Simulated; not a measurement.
**Question.** PtSe₂ (CdI2 type, P-3m1) is relaxed with r²SCAN in a plane-wave PAW code. What lattice parameters of the conventional cell result?

**Answer.** a = 3.717 Å, c = 5.827 Å.

**Question.** Give the free coordinates with the occupied sites.

**Answer.** In one choice of origin and axes:

```csv
atom,site,symmetry,x,y,z
Pt,1a,-3m.,0.0000,0.0000,0.0000
Se,2d,3m.,0.3333,0.6667,0.2250
```

**Question.** Is it a metal or does it have a gap at this level?

**Answer.** A gap of 0.55 eV, indirect.

Measured, for comparison: gap (eV) 0.00 [semimetal, ARPES; temperature not stated; as given in Two-dimensional noble-metal chalcogenides and phosphochalcogenides, Angew. Chem. Int. Ed. (2020), anie201914886, PMC7463173] against 0.55 (no spin–orbit coupling); a (Å) 3.727 [temperature not stated; as given in Torbjörn Björkman, The Journal of Chemical Physics (2014), arXiv:1406.2436] against 3.717; c (Å) 5.074 [temperature not stated; as given in Torbjörn Björkman, The Journal of Chemical Physics (2014), arXiv:1406.2436] against 5.827. The calculation is for a static lattice.

Symmetry was held in the r²SCAN relaxation. The run is not spin-polarised. A crystal of weakly bound layers computed without a dispersion correction: the cell and the soft elastic constants depend strongly on that. Spin–orbit coupling is left out wherever it is not named.

Potentials: the earlier of the program's two PAW sets. The files were generated under PBE; for other functionals the program regenerates the frozen cores, and for LDA and PBEsol the local potential too.
